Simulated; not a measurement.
Fe2O3, in a low-spin ferromagnetic state:
```xyz
10
Lattice="2.3491 1.3562 4.3947 -2.3491 1.3562 4.3947 0.0000 -2.7125 4.3947" Properties=species:S:1:pos:R:3 pbc="T T T"
Fe     0.0000     0.0000     4.5532
Fe     0.0000     0.0000     2.0389
Fe     0.0000     0.0000     8.6310
Fe     0.0000     0.0000    11.1453
O     -0.8739     1.3562     7.6908
O     -0.7376    -1.4349     7.6908
O      1.6115     0.0787     7.6908
O      0.8739    -1.3562     5.4934
O      0.7376     1.4349     5.4934
O     -1.6115    -0.0787     5.4934
```
Starting moments (μB, in the order of the atoms Fe Fe Fe Fe O O O O O O): 0.9 0.9 0.9 0.9 0.0 0.0 0.0 0.0 0.0 0.0.

Relaxed with PBEsol. Special points in fractions of this cell's reciprocal vectors: Γ (0.000, 0.000, 0.000); T (0.500, 0.500, 0.500); H2 (0.770, 0.230, 0.500); H0 (0.500, -0.230, 0.230); L (0.500, 0.000, 0.000); S0 (0.365, -0.365, 0.000); S2 (0.635, 0.000, 0.365); F (0.500, 0.000, 0.500).

**Question.** List the band energies nearest the Fermi level at these points for PBEsol (plane waves, PAW).

**Answer.** In eV from the Fermi level; about four levels below and three above (degenerate sets whole), none deeper than 8.9 eV; points with the same levels are listed once.

| k | below | above |
|---|---|---|
| Γ ↑ | -0.90 -0.52 -0.52 -0.45 | 0.49 0.49 0.61 0.61 |
| T ↑ | -0.86 -0.86 -0.86 -0.86 | 1.12 1.12 1.12 1.12 |
| H2 ↑ | -0.87 -0.87 -0.68 -0.68 | 0.44 0.44 1.06 1.06 |
| L ↑ | -0.94 -0.94 -0.79 -0.79 | 1.00 1.00 1.27 1.27 |
| S0 ↑ | -0.85 -0.78 -0.76 -0.65 | 0.38 0.51 0.95 |
| F ↑ | -0.95 -0.72 -0.66 -0.66 | 0.37 0.48 0.72 |
| Γ ↓ | -0.79 -0.79 -0.72 -0.72 -0.38 | 0.33 0.33 0.44 |
| T ↓ | -0.05 -0.05 -0.05 -0.05 -0.03 -0.03 | 1.68 1.68 1.68 1.68 |
| H2 ↓ | -0.49 -0.49 -0.01 -0.01 | 0.26 0.26 0.34 0.34 |
| L ↓ | -0.10 -0.10 -0.01 -0.01 | 0.42 0.42 1.55 1.55 |
| S0 ↓ | -0.85 -0.50 -0.36 -0.10 | 0.10 0.21 0.26 |
| F ↓ | -0.51 -0.36 -0.23 -0.10 | 0.02 0.34 0.39 |

Space group R-3c (corundum). Symmetry was held in the PBEsol relaxation. The final state is ferromagnetic and low-spin (about 1 μB per Fe), whereas real hematite is high-spin. It was chosen from 5 collinear starts, all with low-spin moments, compared on coarse meshes (ties went to the first, and starts can fall back to one state), not a proven ground state. Textbook magnetic order: antiferromagnetic. The volume lies 16 % below the measured one (room temperature; 300 K; as given in Stixrude, Lithgow-Bertelloni (2024), HeFESTo parameters 010123, as shipped in burnman 2.1.0). No Hubbard U is applied. The measured gap is 2.60 eV (photoemission and inverse photoemission; temperature not stated; as given in Gareth S. Parkinson, Surface Science Reports (2016), arXiv:1602.06774). It belongs to the high-spin antiferromagnet, so neither it nor the measured volume tests PBEsol here.

Potentials: the later of the program's two PAW sets.
